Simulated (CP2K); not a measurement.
# C3H6 (propene) at PBE/DZVP-MOLOPT-SR-GTH (core potential), part 2 of 2

CP2K 2026.2. Earlier steps stand in the parts before.

**3. The doublet cation**

The input, gas.inp:

```
&GLOBAL
   PROJECT_NAME gas
   RUN_TYPE ENERGY
   PRINT_LEVEL MEDIUM
&END GLOBAL

&FORCE_EVAL
   METHOD QS
   &DFT
      BASIS_SET_FILE_NAME BASIS_MOLOPT
      POTENTIAL_FILE_NAME GTH_POTENTIALS
      CHARGE 1
      MULTIPLICITY 2
      LSD T
      ! Quickstep
      &QS
         METHOD GPW
         EPS_DEFAULT 1.0E-10
      &END QS
      &MGRID
         CUTOFF 400
         REL_CUTOFF 50
         NGRIDS 4
      &END MGRID
      ! isolated system
      &POISSON
         PERIODIC NONE
         POISSON_SOLVER MULTIPOLE
      &END POISSON
      &SCF
         SCF_GUESS ATOMIC
         EPS_SCF 1.0E-06
         MAX_SCF 40
         &OT
            MINIMIZER DIIS
            PRECONDITIONER FULL_SINGLE_INVERSE
         &END OT
         &OUTER_SCF
            EPS_SCF 1.0E-06
            MAX_SCF 5
         &END OUTER_SCF
      &END SCF
      &XC
         &XC_FUNCTIONAL PBE
         &END XC_FUNCTIONAL
      &END XC
      ! extra output
      &PRINT
         &MOMENTS
            PERIODIC F
            REFERENCE COM
            MAX_MOMENT 1
         &END MOMENTS
         &MO_CUBES
            NLUMO 3
            NHOMO -1
            WRITE_CUBE F
         &END MO_CUBES
         &HIRSHFELD OFF
         &END HIRSHFELD
      &END PRINT
   &END DFT
   ! atoms, cell and kinds
   &SUBSYS
      &CELL
         ABC 10.4 9.6 9.8
         PERIODIC NONE
      &END CELL
      &COORD
         C     -1.129400     0.554100    -0.580200
         C      0.157600     0.266300    -0.447400
         C      0.744900    -0.543600     0.656400
         H     -1.864800     0.202700     0.137400
         H     -1.495500     1.149800    -1.408200
         H      0.857000     0.641500    -1.192300
         H      1.261600    -1.425300     0.264300
         H      1.490400     0.033400     1.212800
         H     -0.021900    -0.879100     1.357300
      &END COORD
      &TOPOLOGY
         &CENTER_COORDINATES
         &END CENTER_COORDINATES
      &END TOPOLOGY
      &KIND C
         BASIS_SET DZVP-MOLOPT-SR-GTH-q4
         POTENTIAL GTH-PBE-q4
      &END KIND
      &KIND H
         BASIS_SET DZVP-MOLOPT-SR-GTH-q1
         POTENTIAL GTH-PBE-q1
      &END KIND
   &END SUBSYS
&END FORCE_EVAL
```

Launch:

```console
$ OMP_NUM_THREADS=1 cp2k.psmp -i gas.inp -o gas.out
```

The log of the run:

```text
CP2K| version string:                                       CP2K version 2026.2
 CP2K| Input file name                                                   gas.inp

 GLOBAL| Basis set file name                                        BASIS_MOLOPT
 GLOBAL| Potential file name                                      GTH_POTENTIALS
 GLOBAL| Coordinate file name                                      __STD_INPUT__
 GLOBAL| Method name                                                        CP2K
 GLOBAL| Project name                                                        gas
 GLOBAL| Run type                                                         ENERGY
 GLOBAL| FFT library                                                       FFTW3
 GLOBAL| Diagonalization library                                       ScaLAPACK
 GLOBAL| Global print level                                               MEDIUM
 GLOBAL| Total number of message passing processes                             1
 GLOBAL| Number of threads for this process                                    1
 GLOBAL| CPU model name                                                  UNKNOWN

 CELL| Volume [angstrom^3]:                                           978.432000
 CELL| Vector a [angstrom]:      10.400     0.000     0.000   |a| =    10.400000
 CELL| Vector b [angstrom]:       0.000     9.600     0.000   |b| =     9.600000
 CELL| Vector c [angstrom]:       0.000     0.000     9.800   |c| =     9.800000
 CELL| Angle (b,c), alpha [degree]:                                    90.000000
 CELL| Angle (a,c), beta  [degree]:                                    90.000000
 CELL| Angle (a,b), gamma [degree]:                                    90.000000
 CELL| Numerically orthorhombic:                                             YES
 CELL| Periodicity                                                          NONE

 GENERATE|  Preliminary Number of Bonds generated:                             0
 GENERATE|  Achieved consistency in connectivity generation.

 PW_GRID| Information for grid number                                          1
 PW_GRID| Cutoff [a.u.]                                                     29.4
 PW_GRID| spherical cutoff:                                                   NO
 PW_GRID|   Bounds   1              0      49                Points:          50
 PW_GRID|   Bounds   2              0      49                Points:          50
 PW_GRID|   Bounds   3              0      49                Points:          50
 PW_GRID| Volume element (a.u.^3)  0.5282E-01     Volume (a.u.^3)      6602.7865
 PW_GRID| Grid span                                                    HALFSPACE

 DFT| Spin unrestricted (spin-polarized) Kohn-Sham calculation               UKS
 DFT| Multiplicity                                                             2
 DFT| Number of spin states                                                    2
 DFT| Charge                                                                   1
 DFT| Self-interaction correction (SIC)                                       NO
 DFT| Cutoffs: density                                              1.000000E-10
 DFT|          gradient                                             1.000000E-10
 DFT|          tau                                                  1.000000E-10
 DFT|          cutoff_smoothing_range                               0.000000E+00
 DFT| XC density smoothing                                                  NONE
 DFT| XC derivatives                                                          PW

 FUNCTIONAL| PBE:

 QS| Method:                                                                 GPW
 QS| Density plane wave grid type                        NON-SPHERICAL FULLSPACE
 QS| Number of grid levels:                                                    4
 QS| Density cutoff [a.u.]:                                                200.0
 QS| Multi grid cutoff [a.u.]: 1) grid level                               200.0
 QS|                           2) grid level                                66.7
 QS|                           3) grid level                                22.2
 QS|                           4) grid level                                 7.4
 QS| Grid level progression factor:                                          3.0
 QS| Relative density cutoff [a.u.]:                                        25.0
 QS| Interaction thresholds: eps_pgf_orb:                                1.0E-05
 QS|                         eps_filter_matrix:                          0.0E+00
 QS|                         eps_core_charge:                            1.0E-12
 QS|                         eps_rho_gspace:                             1.0E-10
 QS|                         eps_rho_rspace:                             1.0E-10
 QS|                         eps_gvg_rspace:                             1.0E-05
 QS|                         eps_ppl:                                    1.0E-02
 QS|                         eps_ppnl:                                   1.0E-07

 ATOMIC KIND INFORMATION

  1. Atomic kind: C                                     Number of atoms:       3

     Orbital Basis Set                                     DZVP-MOLOPT-SR-GTH-q4

       Number of orbital shell sets:                                           1
       Number of orbital shells:                                               5
       Number of primitive Cartesian functions:                                5
[... 137 lines left out ...]
  Step     Update method      Time    Convergence         Total energy    Change
[... 1 line left out ...]
  Decoupling Energy:                                               0.0894910647
[... 1 line left out ...]
  Decoupling Energy:                                               0.0860510649
[... 1 line left out ...]
  Decoupling Energy:                                               0.0839806618
[... 1 line left out ...]
  Decoupling Energy:                                               0.0834661971
[... 1 line left out ...]
  Decoupling Energy:                                               0.0828513841
[... 1 line left out ...]
  Decoupling Energy:                                               0.0830538317
[... 1 line left out ...]
  Decoupling Energy:                                               0.0830232427
[... 1 line left out ...]
  Decoupling Energy:                                               0.0831321675
[... 1 line left out ...]
  Decoupling Energy:                                               0.0831621961
[... 1 line left out ...]
  Decoupling Energy:                                               0.0832096132
[... 1 line left out ...]
  Decoupling Energy:                                               0.0832177485
[... 1 line left out ...]
  Decoupling Energy:                                               0.0832471478
[... 1 line left out ...]
  Decoupling Energy:                                               0.0832460884
[... 1 line left out ...]
  Decoupling Energy:                                               0.0832465825
[... 1 line left out ...]
  Decoupling Energy:                                               0.0832453651
[... 1 line left out ...]
  Decoupling Energy:                                               0.0832520591
[... 1 line left out ...]
  Decoupling Energy:                                               0.0832423231
[... 1 line left out ...]
  Decoupling Energy:                                               0.0832469644
[... 1 line left out ...]
  Decoupling Energy:                                               0.0832471487
[... 1 line left out ...]
  Decoupling Energy:                                               0.0832486261
[... 1 line left out ...]
  Decoupling Energy:                                               0.0832478005
[... 1 line left out ...]
  Decoupling Energy:                                               0.0832469340
[... 1 line left out ...]
  Decoupling Energy:                                               0.0832465941
[... 1 line left out ...]
  Decoupling Energy:                                               0.0832466269
[... 1 line left out ...]
  Decoupling Energy:                                               0.0832465891
[... 1 line left out ...]
  Decoupling Energy:                                               0.0832465743
[... 1 line left out ...]
  Decoupling Energy:                                               0.0832465652
[... 1 line left out ...]
  Decoupling Energy:                                               0.0832465333
    28 OT DIIS     0.80E-01    1.9     0.00000415       -20.2536553601 -5.72E-09
  Decoupling Energy:                                               0.0832465078
    29 OT DIIS     0.80E-01    1.9     0.00000306       -20.2536553647 -4.53E-09
  Decoupling Energy:                                               0.0832464909
    30 OT DIIS     0.80E-01    1.9     0.00000198       -20.2536553686 -3.94E-09
  Decoupling Energy:                                               0.0832464800
    31 OT DIIS     0.80E-01    1.9     0.00000126       -20.2536553704 -1.83E-09
  Decoupling Energy:                                               0.0832464748
    32 OT DIIS     0.80E-01    1.9     0.00000086       -20.2536553710 -5.34E-10

  *** SCF run converged in    32 steps ***

  Electronic density on regular grids:        -17.0000000000        0.0000000000
  Core density on regular grids:               17.9999999986       -0.0000000014
  Total charge density on r-space grids:        0.9999999986
  Total charge density g-space grids:           0.9999999986

  Overlap energy of the core charge distribution:               0.00000298750540
  Self energy of the core charge distribution:                -48.46786753351198
  Core Hamiltonian energy:                                     15.26521109452677
  Hartree energy:                                              20.00923658495656
  Exchange-correlation energy:                                 -7.06023850443228

  Total energy:                                               -20.25365537095553

  outer SCF iter =    1 RMS gradient =   0.86E-06 energy =        -20.2536553710
  outer SCF loop converged in   1 iterations or   32 steps

  Integrated spin density:                                          1.0000000000
  Integrated absolute spin density:                                 1.0810641380
  Ideal and single determinant S**2 :                    0.750000       0.752178

 !-----------------------------------------------------------------------------!
                     Mulliken Population Analysis

 #  Atom  Element  Kind  Atomic population (alpha,beta) Net charge  Spin moment
       1     C        1         2.198204     1.627299     0.174498     0.570905
       2     C        1         2.049818     1.710081     0.240101     0.339737
       3     C        1         2.095162     2.055674    -0.150836     0.039487
[... 5 lines of this table left out ...]
       9     H        2         0.440819     0.443028     0.116153    -0.002209
 # Total charge and spin        9.000000     8.000000     1.000000     1.000000

 !-----------------------------------------------------------------------------!

 ELECTRIC/MAGNETIC MOMENTS
  Reference Point [Bohr]             10.06821355      9.46775701      9.12434086
  Charges
    Electronic=    -17.00000000    Core=    18.00000000    Total=     1.00000000
  Dipoles are based on the traditional operator.
  Dipole moment [Debye]
    X= -0.4359246E+00 Y=  0.3696783E+00 Z= -0.4677263E+00  Total=      0.7385528

  Eigenvalues of the occupied subspace spin            1
 ---------------------------------------------
      -1.02173564     -0.89150000     -0.77133583     -0.69771517
      -0.65255413     -0.62924500     -0.58272165     -0.56300178
      -0.54305594
 Fermi Energy [eV] :  -14.777304

  Eigenvalues of the occupied subspace spin            2
 ---------------------------------------------
      -0.99805660     -0.88023783     -0.76011894     -0.69047588
      -0.64637255     -0.60843532     -0.57837480     -0.56084471
 Fermi Energy [eV] :  -15.261361

  Using OT eigensolver for additional unoccupied orbitals spin            1
  Lowest Eigenvalues of the unoccupied subspace spin            1
 -----------------------------------------------------
 OT| Eigensolver reached convergence in 71 iterations
      -0.32530977     -0.10199631     -0.09177827

  Using OT eigensolver for additional unoccupied orbitals spin            2
  Lowest Eigenvalues of the unoccupied subspace spin            2
 -----------------------------------------------------
 OT| Eigensolver reached convergence in 83 iterations
      -0.48375794     -0.26654733     -0.09899402

 HOMO - LUMO gap [eV] :    5.925175
 HOMO - LUMO gap [eV] :    2.097637

 ENERGY| Total FORCE_EVAL ( QS ) energy [hartree]            -20.253655370955528

 MEMORY| Estimated peak process memory [MiB]                                 981

 -------------------------------------------------------------------------------
 ----                             MULTIGRID INFO                            ----
 -------------------------------------------------------------------------------
 count for grid        1:           4028          cutoff [a.u.]          200.00
 count for grid        2:           1973          cutoff [a.u.]           66.67
 count for grid        3:           1207          cutoff [a.u.]           22.22
 count for grid        4:            345          cutoff [a.u.]            7.41
 total gridlevel count  :           7553

 -------------------------------------------------------------------------------
 -                                                                             -
 -                                T I M I N G                                  -
 -                                                                             -
 -------------------------------------------------------------------------------
 SUBROUTINE                       CALLS  ASD         SELF TIME        TOTAL TIME
                                MAXIMUM       AVERAGE  MAXIMUM  AVERAGE  MAXIMUM
 CP2K                                 1  1.0    0.019    0.019   61.448   61.448
 qs_energies                          1  2.0    0.000    0.000   61.132   61.132
 scf_env_do_scf                       1  3.0    0.000    0.000   60.010   60.010
 scf_env_do_scf_inner_loop           32  4.0    0.002    0.002   58.409   58.409
 qs_ks_update_qs_env                 33  5.0    0.000    0.000   50.143   50.143
 rebuild_ks_matrix                   32  6.0    0.000    0.000   50.140   50.140
 qs_ks_build_kohn_sham_matrix        32  7.0    0.003    0.003   50.140   50.140
 qs_vxc_create                       32  8.0    0.001    0.001   39.410   39.410
 xc_vxc_pw_create                    32  9.0    0.526    0.526   39.410   39.410
 fft_wrap_pw1pw2                   1067 10.4    0.016    0.016   33.204   33.204
 fft_wrap_pw1pw2_200                677 11.9    0.177    0.177   31.808   31.808
 xc_rho_set_and_dset_create          32 10.0    0.549    0.549   23.929   23.929
 fft3d_s                           1068 12.4   21.006   21.006   21.016   21.016
 xc_pw_derive                       384 11.0    0.002    0.002   19.915   19.915
 xc_functional_eval                  32 11.0    0.000    0.000   15.175   15.175
 -------------------------------------------------------------------------------

 -------------------------------------------------------------------------------
```

Wall time 62 s (1 thread of Arm Neoverse V1, shared host); peak memory 0.95 GiB.

**4. Outcome**

The summary covers parts 1 to 2.

At PBE/DZVP-MOLOPT-SR-GTH (core potential):

| quantity | value |
| --- | --- |
| singlet C3H6: total energy | -20.60934 Eh |
| singlet C3H6: dipole moment | 0.41 D |
| singlet C3H6: HOMO energy | -6.10 eV |
| singlet C3H6: LUMO energy | -0.35 eV |
| singlet C3H6: HOMO–LUMO gap | 5.75 eV |
| doublet cation: total energy | -20.25366 Eh |
| doublet cation: HOMO energy (highest over α and β) | -14.78 eV |
| doublet cation: LUMO energy (lowest over α and β) | -13.16 eV |
| doublet cation: ⟨S²⟩ | 0.752 |
| vertical ionisation energy (to the doublet cation) | 9.679 eV |

What this shows: The vertical ionisation energy comes to 9.68 eV (934 kJ/mol). −ε(HOMO) before ionisation, 6.10 eV, is 3.58 eV below this ionisation energy. At PBE/DZVP-MOLOPT-SR-GTH: The measured dipole moment is 0.36 D (NIST CCCBDB); the computed value is 0.05 D (13 %) too high.
